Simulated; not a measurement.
**LaPd$_{3}$, first-principles data**

LaPd3:
Space group Pm-3m (No. 221); a = 4.231 Å, b = 4.231 Å, c = 4.231 Å, α = 90.00°, β = 90.00°, γ = 90.00°

```tsv
atom	site	symmetry	x	y	z
La	1a	m-3m	0.0000	0.0000	0.0000
Pd	3c	4/mm.m	0.0000	0.5000	0.5000
```

Space group Pm-3m (No. 221), Cu3Au type; conventional cell a = b = c = 4.2305 Å, α = β = γ = 90.00°.

Method: PBE (plane waves, PAW). Structure relaxed to zero pressure with the same functional. Other levels are named where they apply.

Cell and energy:

```yaml
volume_per_atom: 18.93 Å³
density: 10.05 g/cm³
Formation energy from the elements (no fitted shifts): -0.80 eV/atom
```

Electronic structure:

```yaml
electronic_character: metallic (no gap)
Density of states at the Fermi level: 0.26 states/eV per atom (mean over ±0.08 eV)
```

Measured values beside these (the calculation is for a static lattice, so differences also hold thermal and zero-point effects unless the basis says static lattice):

| quantity | measured | PBE | basis and source |
|---|---|---|---|
| ΔH_f (eV/atom) | -0.80 | -0.80 | room temperature; 298 K; as given in Amanda Wang, Ryan Kingsbury, Matthew McDermott et al., Scientific Reports (2021), doi:10.1038/s41598-021-94550-5 |

The workflow started from a Materials Project entry (that database holds measured and hypothetical structures alike); the Crystallography Open Database files this formula in space group No. 221, but the cells were not matched. Its standing as an ambient phase is unchecked. The PBE relaxation kept the symmetry of its start; whether a distortion lowers the energy is not shown. No spin polarisation was allowed. The references are the lowest solids computed at this level, not always the standard phases. Scalar-relativistic: spin–orbit coupling is off unless named, which matters more the heavier the elements.

Potentials: the later of the program's two PAW sets.
